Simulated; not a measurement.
# BNHS (quartet): PBE, r2SCAN, PBE0, B3LYP, r2SCANh, r2SCAN0 over vertical spin and charge gaps and displaced geometries, cc-pVDZ, part 2 of 3

Gaussian basis; cc-pVDZ, all electrons in the functionals.

### Step 16. PBE0, charge 0, quartet

in.yaml

```yaml
crystal:
  periodic: [false, false, false]
  atoms:
    - {symbol: B, position_ang: [0.000000, -0.350038, 1.730287]}
    - {symbol: N, position_ang: [0.000000, 0.423569, 0.546386]}
    - {symbol: S, position_ang: [0.000000, -0.071192, -0.910810]}
    - {symbol: H, position_ang: [0.000000, 0.133189, 2.823497]}
basis:
  gaussian: {orbitals: cc-pVDZ}
magnetization: {spin_polarized: true, initial_magnetization: 3}
hamiltonian: {xc: {name: PBE0}}
output: {orbitals: {seedname: orbitals}}
```

Started as:

```sh
dft run in.yaml --threads 1 --pin off --events-out ev --progress --plain --max-ram 2393MiB
```

The program printed, cut to the lines that bear on the results:

```text
Functional definition: PBE0
  name "PBE0"
  cite "Adamo & Barone, J. Chem. Phys. 110, 6158 (1999) doi:10.1063/1.478522"
  cite "Perdew, Burke & Ernzerhof, Phys. Rev. Lett. 77, 3865 (1996) doi:10.1103/PhysRevLett.77.3865"
  parent pbe
[...]
505 factors; integrals over basis functions are off by at most 9.9e-4 eV
[...]
mean field -13007.85175988 eV, -478.0297351369 hartree, gradient 3.2e-5 eV, S^2 3.757160; 0 other end points of the search recorded, 0 dependent functions left out
reference -13007.85178173 eV, -478.0297359401 hartree; 16, 13 occupied and 35, 38 virtual orbitals, 505 factors
Total energy: -13007.85178173 eV, -478.0297359401 hartree
```

Run time: 1.4 s. Hardware: 1 thread of AMD EPYC 7B13, shared host.

From the report: ⟨S²⟩ of the determinant 3.757 (pure quartet: 3.75).

### Step 17. PBE0, charge 0, doublet

in.yaml: that of step 16 with these lines changed.

```diff
@@ -9,4 +9,4 @@
   gaussian: {orbitals: cc-pVDZ}
-magnetization: {spin_polarized: true, initial_magnetization: 3}
+magnetization: {spin_polarized: true, initial_magnetization: 1}
 hamiltonian: {xc: {name: PBE0}}
-output: {orbitals: {seedname: orbitals}}
+output: {forces: true, orbitals: {seedname: orbitals}}
```

Launched as before.

The program printed:

```text
Functional definition: PBE0
  name "PBE0"
  cite "Adamo & Barone, J. Chem. Phys. 110, 6158 (1999) doi:10.1063/1.478522"
  cite "Perdew, Burke & Ernzerhof, Phys. Rev. Lett. 77, 3865 (1996) doi:10.1103/PhysRevLett.77.3865"
  parent pbe
  parameter a = 0.25
  parameter kappa = 0.804
  parameter beta = 0.06672455060314922
  exchange = (1 - a)*pbe_x(kappa = kappa, mu = beta*pi^2/3) + a*exact_x
  correlation = pbe_c(beta = beta)
505 factors; integrals over basis functions are off by at most 9.9e-4 eV
mean field evaluation 1: about -13004.8531 eV, gradient 2.8e1 eV
mean field evaluation 2: about -12983.1213 eV, gradient 6.8e1 eV
mean field evaluation 4: about -13007.8624 eV, gradient 7.6e0 eV
mean field evaluation 8: about -13008.4041 eV, gradient 2.5e-1 eV
mean field evaluation 16: about -13008.4962 eV, gradient 1.1e-1 eV
mean field evaluation 32: about -13008.4559 eV, gradient 4.1e-2 eV
mean field evaluation 64: about -13007.6868 eV, gradient 8.8e0 eV
mean field -13008.49705941 eV, -478.0534494574 hartree, gradient 1.6e-5 eV, S^2 1.171494; 8 other end points of the search recorded, 0 dependent functions left out
the calculation of the forces begins
reference -13008.49708043 eV, -478.0534502298 hartree; 15, 14 occupied and 36, 37 virtual orbitals, 505 factors
Total energy: -13008.49708043 eV, -478.0534502298 hartree
Atom 0 at     0.000000    -0.350038     1.730287 Å, force    -0.000000     3.312160    -1.090064 eV/Å
Atom 1 at     0.000000     0.423569     0.546386 Å, force    -0.000000    -2.971838     4.360295 eV/Å
Atom 2 at     0.000000    -0.071192    -0.910810 Å, force     0.000000     0.155593    -3.779208 eV/Å
Atom 3 at     0.000000     0.133189     2.823497 Å, force     0.000000    -0.495914     0.508977 eV/Å
Dipole moment:     0.000000    -0.146119     0.146655 e Å
```

It took 6.5 s on 1 thread of AMD EPYC 7B13, shared host.

From the report: ⟨S²⟩ of the determinant 1.171 (pure doublet: 0.75).

From charge 0, quartet: -62.3 kJ/mol.

### Step 18. PBE0, charge 0, sextet

in.yaml: that of step 17 with these lines changed.

```diff
@@ -9,3 +9,3 @@
   gaussian: {orbitals: cc-pVDZ}
-magnetization: {spin_polarized: true, initial_magnetization: 1}
+magnetization: {spin_polarized: true, initial_magnetization: 5}
 hamiltonian: {xc: {name: PBE0}}
```

Launched as before.

The program printed:

```text
Functional definition: PBE0
  name "PBE0"
  cite "Adamo & Barone, J. Chem. Phys. 110, 6158 (1999) doi:10.1063/1.478522"
  cite "Perdew, Burke & Ernzerhof, Phys. Rev. Lett. 77, 3865 (1996) doi:10.1103/PhysRevLett.77.3865"
  parent pbe
  parameter a = 0.25
  parameter kappa = 0.804
  parameter beta = 0.06672455060314922
  exchange = (1 - a)*pbe_x(kappa = kappa, mu = beta*pi^2/3) + a*exact_x
  correlation = pbe_c(beta = beta)
505 factors; integrals over basis functions are off by at most 9.9e-4 eV
mean field evaluation 1: about -12993.8499 eV, gradient 3.1e1 eV
mean field evaluation 2: about -12960.9232 eV, gradient 7.3e1 eV
mean field evaluation 4: about -12999.6988 eV, gradient 1.2e1 eV
mean field evaluation 8: about -13000.8202 eV, gradient 6.7e-1 eV
mean field evaluation 16: about -13000.8244 eV, gradient 1.4e-3 eV
mean field evaluation 32: about -12999.7352 eV, gradient 8.3e0 eV
mean field -13000.82436896 eV, -477.7714832842 hartree, gradient 6.8e-6 eV, S^2 8.759916; 3 other end points of the search recorded, 0 dependent functions left out
the calculation of the forces begins
reference -13000.82439208 eV, -477.7714841338 hartree; 17, 12 occupied and 34, 39 virtual orbitals, 505 factors
Total energy: -13000.82439208 eV, -477.7714841338 hartree
Atom 0 at     0.000000    -0.350038     1.730287 Å, force     0.000000    -5.300776     0.858837 eV/Å
Atom 1 at     0.000000     0.423569     0.546386 Å, force    -0.000000     3.752888    -0.705351 eV/Å
Atom 2 at     0.000000    -0.071192    -0.910810 Å, force    -0.000000    -0.670475    -1.823629 eV/Å
Atom 3 at     0.000000     0.133189     2.823497 Å, force    -0.000000     2.218364     1.670143 eV/Å
Dipole moment:    -0.000000     0.292875    -0.420250 e Å
```

Wall time 2.2 s (1 thread of AMD EPYC 7B13, shared host).

From the report: ⟨S²⟩ of the determinant 8.760 (pure sextet: 8.75).

From charge 0, quartet: +678.0 kJ/mol.

### Step 19. PBE0, charge 1, triplet

in.yaml: that of step 18 with these lines changed.

```diff
@@ -9,3 +9,4 @@
   gaussian: {orbitals: cc-pVDZ}
-magnetization: {spin_polarized: true, initial_magnetization: 5}
+total_charge: 1
+magnetization: {spin_polarized: true, initial_magnetization: 2}
 hamiltonian: {xc: {name: PBE0}}
```

Same command.

The program printed:

```text
Functional definition: PBE0
  name "PBE0"
  cite "Adamo & Barone, J. Chem. Phys. 110, 6158 (1999) doi:10.1063/1.478522"
  cite "Perdew, Burke & Ernzerhof, Phys. Rev. Lett. 77, 3865 (1996) doi:10.1103/PhysRevLett.77.3865"
  parent pbe
  parameter a = 0.25
  parameter kappa = 0.804
  parameter beta = 0.06672455060314922
  exchange = (1 - a)*pbe_x(kappa = kappa, mu = beta*pi^2/3) + a*exact_x
  correlation = pbe_c(beta = beta)
505 factors; integrals over basis functions are off by at most 9.9e-4 eV
mean field evaluation 1: about -12988.0150 eV, gradient 5.3e1 eV
mean field evaluation 2: about -12941.0853 eV, gradient 9.6e1 eV
mean field evaluation 4: about -12999.9447 eV, gradient 3.5e0 eV
mean field evaluation 8: about -13000.1459 eV, gradient 6.0e-1 eV
mean field evaluation 16: about -13000.1485 eV, gradient 1.6e-3 eV
mean field -13000.14852890 eV, -477.7466466200 hartree, gradient 5.5e-5 eV, S^2 2.011042; 0 other end points of the search recorded, 0 dependent functions left out
the calculation of the forces begins
reference -13000.14855060 eV, -477.7466474173 hartree; 15, 13 occupied and 36, 38 virtual orbitals, 505 factors
Total energy: -13000.14855060 eV, -477.7466474173 hartree
Atom 0 at     0.000000    -0.350038     1.730287 Å, force    -0.000000     4.963038    -1.974437 eV/Å
Atom 1 at     0.000000     0.423569     0.546386 Å, force     0.000000    -3.837520     3.440102 eV/Å
Atom 2 at     0.000000    -0.071192    -0.910810 Å, force     0.000000     0.243806    -2.198510 eV/Å
Atom 3 at     0.000000     0.133189     2.823497 Å, force    -0.000000    -1.369323     0.732845 eV/Å
Dipole moment:     0.000000    -0.389516     0.491353 e Å
```

Wall time 1.7 s (1 thread of AMD EPYC 7B13, shared host).

From the report: ⟨S²⟩ of the determinant 2.011 (pure triplet: 2.00).

From charge 0, quartet: +743.2 kJ/mol.

### Step 20. PBE0, charge 1, quintet

in.yaml: that of step 19 with these lines changed.

```diff
@@ -10,4 +10,4 @@
 total_charge: 1
-magnetization: {spin_polarized: true, initial_magnetization: 2}
+magnetization: {spin_polarized: true, initial_magnetization: 4}
 hamiltonian: {xc: {name: PBE0}}
-output: {forces: true, orbitals: {seedname: orbitals}}
+output: {orbitals: {seedname: orbitals}}
```

Launched as before.

The program printed, cut to the lines that bear on the results:

```text
Functional definition: PBE0
  name "PBE0"
  cite "Adamo & Barone, J. Chem. Phys. 110, 6158 (1999) doi:10.1063/1.478522"
  cite "Perdew, Burke & Ernzerhof, Phys. Rev. Lett. 77, 3865 (1996) doi:10.1103/PhysRevLett.77.3865"
  parent pbe
[...]
505 factors; integrals over basis functions are off by at most 9.9e-4 eV
[...]
mean field -12995.41055799 eV, -477.5725294004 hartree, gradient 1.4e-5 eV, S^2 6.006525; 3 other end points of the search recorded, 0 dependent functions left out
reference -12995.41058017 eV, -477.5725302156 hartree; 16, 12 occupied and 35, 39 virtual orbitals, 505 factors
Total energy: -12995.41058017 eV, -477.5725302156 hartree
```

Wall time 2.2 s (1 thread of AMD EPYC 7B13, shared host).

From the report: ⟨S²⟩ of the determinant 6.007 (pure quintet: 6.00).

From charge 0, quartet: +1200.4 kJ/mol.

### Step 21. PBE0, displaced geometry v1

in.yaml

```yaml
crystal:
  periodic: [false, false, false]
  atoms:
    - {symbol: B, position_ang: [-0.024935, -0.369701, 1.763183]}
    - {symbol: N, position_ang: [-0.025768, 0.387764, 0.568129]}
    - {symbol: S, position_ang: [0.022196, -0.047687, -0.931680]}
    - {symbol: H, position_ang: [-0.080581, 0.093880, 2.832430]}
basis:
  gaussian: {orbitals: cc-pVDZ}
magnetization: {spin_polarized: true, initial_magnetization: 3}
hamiltonian: {xc: {name: PBE0}}
output: {forces: true, orbitals: {seedname: orbitals}}
```

Same command.

The program printed:

```text
Functional definition: PBE0
  name "PBE0"
  cite "Adamo & Barone, J. Chem. Phys. 110, 6158 (1999) doi:10.1063/1.478522"
  cite "Perdew, Burke & Ernzerhof, Phys. Rev. Lett. 77, 3865 (1996) doi:10.1103/PhysRevLett.77.3865"
  parent pbe
  parameter a = 0.25
  parameter kappa = 0.804
  parameter beta = 0.06672455060314922
  exchange = (1 - a)*pbe_x(kappa = kappa, mu = beta*pi^2/3) + a*exact_x
  correlation = pbe_c(beta = beta)
505 factors; integrals over basis functions are off by at most 1.2e-3 eV
mean field evaluation 1: about -13002.8739 eV, gradient 3.2e1 eV
mean field evaluation 2: about -12985.6090 eV, gradient 6.5e1 eV
mean field evaluation 4: about -13007.6877 eV, gradient 1.6e0 eV
mean field evaluation 8: about -13007.8371 eV, gradient 2.7e-1 eV
mean field evaluation 16: about -13007.8375 eV, gradient 2.2e-4 eV
mean field -13007.83754559 eV, -478.0292127714 hartree, gradient 4.5e-5 eV, S^2 3.757328; 0 other end points of the search recorded, 0 dependent functions left out
the calculation of the forces begins
reference -13007.83756761 eV, -478.0292135805 hartree; 16, 13 occupied and 35, 38 virtual orbitals, 505 factors
Total energy: -13007.83756761 eV, -478.0292135805 hartree
Atom 0 at    -0.024935    -0.369701     1.763183 Å, force     0.055244    -0.875406    -0.816120 eV/Å
Atom 1 at    -0.025768     0.387764     0.568129 Å, force    -0.025838     0.489681    -0.200875 eV/Å
Atom 2 at     0.022196    -0.047687    -0.931680 Å, force     0.011970    -0.126772     0.105129 eV/Å
Atom 3 at    -0.080581     0.093880     2.832430 Å, force    -0.041375     0.512497     0.911867 eV/Å
Dipole moment:     0.005197     0.038278    -0.317635 e Å
```

It took 1.7 s on 1 thread of AMD EPYC 7B13, shared host.

From the report: ⟨S²⟩ of the determinant 3.757 (pure quartet: 3.75).

From charge 0, quartet: +1.4 kJ/mol.

### Step 22. PBE0, displaced geometry v2

in.yaml

```yaml
crystal:
  periodic: [false, false, false]
  atoms:
    - {symbol: B, position_ang: [0.088864, -0.337362, 1.725215]}
    - {symbol: N, position_ang: [-0.076010, 0.444618, 0.552908]}
    - {symbol: S, position_ang: [0.000610, -0.082566, -0.912469]}
    - {symbol: H, position_ang: [0.083719, 0.066545, 2.840052]}
basis:
  gaussian: {orbitals: cc-pVDZ}
magnetization: {spin_polarized: true, initial_magnetization: 3}
hamiltonian: {xc: {name: PBE0}}
output: {orbitals: {seedname: orbitals}}
```

Same command.

The program printed, cut to the lines that bear on the results:

```text
Functional definition: PBE0
  name "PBE0"
  cite "Adamo & Barone, J. Chem. Phys. 110, 6158 (1999) doi:10.1063/1.478522"
  cite "Perdew, Burke & Ernzerhof, Phys. Rev. Lett. 77, 3865 (1996) doi:10.1103/PhysRevLett.77.3865"
  parent pbe
[...]
505 factors; integrals over basis functions are off by at most 1.2e-3 eV
[...]
mean field -13007.85865484 eV, -478.0299885222 hartree, gradient 4.5e-5 eV, S^2 3.757182; 0 other end points of the search recorded, 0 dependent functions left out
reference -13007.85867672 eV, -478.0299893262 hartree; 16, 13 occupied and 35, 38 virtual orbitals, 505 factors
Total energy: -13007.85867672 eV, -478.0299893262 hartree
```

Run time: 1.6 s. Hardware: 1 thread of AMD EPYC 7B13, shared host.

From the report: ⟨S²⟩ of the determinant 3.757 (pure quartet: 3.75).

From charge 0, quartet: -0.7 kJ/mol.

### Step 23. B3LYP, charge 0, quartet

in.yaml

```yaml
crystal:
  periodic: [false, false, false]
  atoms:
    - {symbol: B, position_ang: [0.000000, -0.350038, 1.730287]}
    - {symbol: N, position_ang: [0.000000, 0.423569, 0.546386]}
    - {symbol: S, position_ang: [0.000000, -0.071192, -0.910810]}
    - {symbol: H, position_ang: [0.000000, 0.133189, 2.823497]}
basis:
  gaussian: {orbitals: cc-pVDZ}
magnetization: {spin_polarized: true, initial_magnetization: 3}
hamiltonian: {xc: {name: B3LYP}}
```

The command is unchanged.

The program printed, cut to the lines that bear on the results:

```text
Functional definition: B3LYP
  name "B3LYP"
  cite "Stephens, Devlin, Chabalowski & Frisch, J. Phys. Chem. 98, 11623 (1994) doi:10.1021/j100096a001"
  cite "Becke, Phys. Rev. A 38, 3098 (1988) doi:10.1103/PhysRevA.38.3098"
  cite "Lee, Yang & Parr, Phys. Rev. B 37, 785 (1988) doi:10.1103/PhysRevB.37.785"
  cite "Vosko, Wilk & Nusair, Can. J. Phys. 58, 1200 (1980) doi:10.1139/p80-159"
[...]
505 factors; integrals over basis functions are off by at most 9.9e-4 eV
[...]
mean field -13014.85021968 eV, -478.2869237911 hartree, gradient 5.6e-5 eV, S^2 3.756078; 0 other end points of the search recorded, 0 dependent functions left out
reference -13014.85042099 eV, -478.2869311888 hartree; 16, 13 occupied and 35, 38 virtual orbitals, 505 factors
Total energy: -13014.85042099 eV, -478.2869311888 hartree
```

Wall time 1.3 s (1 thread of AMD EPYC 7B13, shared host).

From the report: ⟨S²⟩ of the determinant 3.756 (pure quartet: 3.75).

### Step 24. B3LYP, charge 0, doublet

in.yaml: that of step 23 with these lines changed.

```diff
@@ -9,3 +9,3 @@
   gaussian: {orbitals: cc-pVDZ}
-magnetization: {spin_polarized: true, initial_magnetization: 3}
+magnetization: {spin_polarized: true, initial_magnetization: 1}
 hamiltonian: {xc: {name: B3LYP}}
```

Launched as before.

The program printed, cut to the lines that bear on the results:

```text
Functional definition: B3LYP
  name "B3LYP"
  cite "Stephens, Devlin, Chabalowski & Frisch, J. Phys. Chem. 98, 11623 (1994) doi:10.1021/j100096a001"
  cite "Becke, Phys. Rev. A 38, 3098 (1988) doi:10.1103/PhysRevA.38.3098"
  cite "Lee, Yang & Parr, Phys. Rev. B 37, 785 (1988) doi:10.1103/PhysRevB.37.785"
  cite "Vosko, Wilk & Nusair, Can. J. Phys. 58, 1200 (1980) doi:10.1139/p80-159"
[...]
505 factors; integrals over basis functions are off by at most 9.9e-4 eV
[...]
mean field -13015.57702591 eV, -478.3136334272 hartree, gradient 1.6e-5 eV, S^2 1.081408; 6 other end points of the search recorded, 0 dependent functions left out
reference -13015.57722503 eV, -478.3136407448 hartree; 15, 14 occupied and 36, 37 virtual orbitals, 505 factors
Total energy: -13015.57722503 eV, -478.3136407448 hartree
```

Wall time 5.5 s (1 thread of AMD EPYC 7B13, shared host).

From the report: ⟨S²⟩ of the determinant 1.081 (pure doublet: 0.75).

From charge 0, quartet: -70.1 kJ/mol.

### Step 25. B3LYP, charge 0, sextet

in.yaml: that of step 24 with these lines changed.

```diff
@@ -9,3 +9,3 @@
   gaussian: {orbitals: cc-pVDZ}
-magnetization: {spin_polarized: true, initial_magnetization: 1}
+magnetization: {spin_polarized: true, initial_magnetization: 5}
 hamiltonian: {xc: {name: B3LYP}}
```

The command is unchanged.

The program printed, cut to the lines that bear on the results:

```text
Functional definition: B3LYP
  name "B3LYP"
  cite "Stephens, Devlin, Chabalowski & Frisch, J. Phys. Chem. 98, 11623 (1994) doi:10.1021/j100096a001"
  cite "Becke, Phys. Rev. A 38, 3098 (1988) doi:10.1103/PhysRevA.38.3098"
  cite "Lee, Yang & Parr, Phys. Rev. B 37, 785 (1988) doi:10.1103/PhysRevB.37.785"
  cite "Vosko, Wilk & Nusair, Can. J. Phys. 58, 1200 (1980) doi:10.1139/p80-159"
[...]
505 factors; integrals over basis functions are off by at most 9.9e-4 eV
[...]
mean field -13007.68035769 eV, -478.0234362228 hartree, gradient 1.7e-5 eV, S^2 8.758951; 1 other end points of the search recorded, 0 dependent functions left out
reference -13007.68056018 eV, -478.0234436640 hartree; 17, 12 occupied and 34, 39 virtual orbitals, 505 factors
Total energy: -13007.68056018 eV, -478.0234436640 hartree
```

Run time: 1.7 s. Hardware: 1 thread of AMD EPYC 7B13, shared host.

From the report: ⟨S²⟩ of the determinant 8.759 (pure sextet: 8.75).

From charge 0, quartet: +691.8 kJ/mol.

### Step 26. B3LYP, charge 1, triplet

in.yaml: that of step 25 with these lines changed.

```diff
@@ -9,3 +9,4 @@
   gaussian: {orbitals: cc-pVDZ}
-magnetization: {spin_polarized: true, initial_magnetization: 5}
+total_charge: 1
+magnetization: {spin_polarized: true, initial_magnetization: 2}
 hamiltonian: {xc: {name: B3LYP}}
```

Launched as before.

The program printed, cut to the lines that bear on the results:

```text
Functional definition: B3LYP
  name "B3LYP"
  cite "Stephens, Devlin, Chabalowski & Frisch, J. Phys. Chem. 98, 11623 (1994) doi:10.1021/j100096a001"
  cite "Becke, Phys. Rev. A 38, 3098 (1988) doi:10.1103/PhysRevA.38.3098"
  cite "Lee, Yang & Parr, Phys. Rev. B 37, 785 (1988) doi:10.1103/PhysRevB.37.785"
  cite "Vosko, Wilk & Nusair, Can. J. Phys. 58, 1200 (1980) doi:10.1139/p80-159"
[...]
505 factors; integrals over basis functions are off by at most 9.9e-4 eV
[...]
mean field -13007.21361974 eV, -478.0062839194 hartree, gradient 1.1e-5 eV, S^2 2.007521; 0 other end points of the search recorded, 0 dependent functions left out
reference -13007.21382235 eV, -478.0062913651 hartree; 15, 13 occupied and 36, 38 virtual orbitals, 505 factors
Total energy: -13007.21382235 eV, -478.0062913651 hartree
```

It took 1.4 s on 1 thread of AMD EPYC 7B13, shared host.

From the report: ⟨S²⟩ of the determinant 2.008 (pure triplet: 2.00).

From charge 0, quartet: +736.8 kJ/mol.

### Step 27. B3LYP, charge 1, quintet

in.yaml: that of step 26 with these lines changed.

```diff
@@ -10,3 +10,3 @@
 total_charge: 1
-magnetization: {spin_polarized: true, initial_magnetization: 2}
+magnetization: {spin_polarized: true, initial_magnetization: 4}
 hamiltonian: {xc: {name: B3LYP}}
```

Launched as before.

The program printed, cut to the lines that bear on the results:

```text
Functional definition: B3LYP
  name "B3LYP"
  cite "Stephens, Devlin, Chabalowski & Frisch, J. Phys. Chem. 98, 11623 (1994) doi:10.1021/j100096a001"
  cite "Becke, Phys. Rev. A 38, 3098 (1988) doi:10.1103/PhysRevA.38.3098"
  cite "Lee, Yang & Parr, Phys. Rev. B 37, 785 (1988) doi:10.1103/PhysRevB.37.785"
  cite "Vosko, Wilk & Nusair, Can. J. Phys. 58, 1200 (1980) doi:10.1139/p80-159"
[...]
505 factors; integrals over basis functions are off by at most 9.9e-4 eV
[...]
mean field -13002.39197434 eV, -477.8290917192 hartree, gradient 1.4e-5 eV, S^2 6.006113; 1 other end points of the search recorded, 0 dependent functions left out
reference -13002.39217183 eV, -477.8290989767 hartree; 16, 12 occupied and 35, 39 virtual orbitals, 505 factors
Total energy: -13002.39217183 eV, -477.8290989767 hartree
```

Wall time 1.9 s (1 thread of AMD EPYC 7B13, shared host).

From the report: ⟨S²⟩ of the determinant 6.006 (pure quintet: 6.00).

From charge 0, quartet: +1202.0 kJ/mol.

### Step 28. B3LYP, displaced geometry v1

in.yaml

```yaml
crystal:
  periodic: [false, false, false]
  atoms:
    - {symbol: B, position_ang: [-0.024935, -0.369701, 1.763183]}
    - {symbol: N, position_ang: [-0.025768, 0.387764, 0.568129]}
    - {symbol: S, position_ang: [0.022196, -0.047687, -0.931680]}
    - {symbol: H, position_ang: [-0.080581, 0.093880, 2.832430]}
basis:
  gaussian: {orbitals: cc-pVDZ}
magnetization: {spin_polarized: true, initial_magnetization: 3}
hamiltonian: {xc: {name: B3LYP}}
```

Launched as before.

The program printed, cut to the lines that bear on the results:

```text
Functional definition: B3LYP
  name "B3LYP"
  cite "Stephens, Devlin, Chabalowski & Frisch, J. Phys. Chem. 98, 11623 (1994) doi:10.1021/j100096a001"
  cite "Becke, Phys. Rev. A 38, 3098 (1988) doi:10.1103/PhysRevA.38.3098"
  cite "Lee, Yang & Parr, Phys. Rev. B 37, 785 (1988) doi:10.1103/PhysRevB.37.785"
  cite "Vosko, Wilk & Nusair, Can. J. Phys. 58, 1200 (1980) doi:10.1139/p80-159"
[...]
505 factors; integrals over basis functions are off by at most 1.2e-3 eV
[...]
mean field -13014.85521105 eV, -478.2871072206 hartree, gradient 3.0e-5 eV, S^2 3.756251; 0 other end points of the search recorded, 0 dependent functions left out
reference -13014.85541348 eV, -478.2871146596 hartree; 16, 13 occupied and 35, 38 virtual orbitals, 505 factors
Total energy: -13014.85541348 eV, -478.2871146596 hartree
```

Run time: 1.4 s. Hardware: 1 thread of AMD EPYC 7B13, shared host.

From the report: ⟨S²⟩ of the determinant 3.756 (pure quartet: 3.75).

From charge 0, quartet: -0.5 kJ/mol.

(Continued in part 3 of 3.)
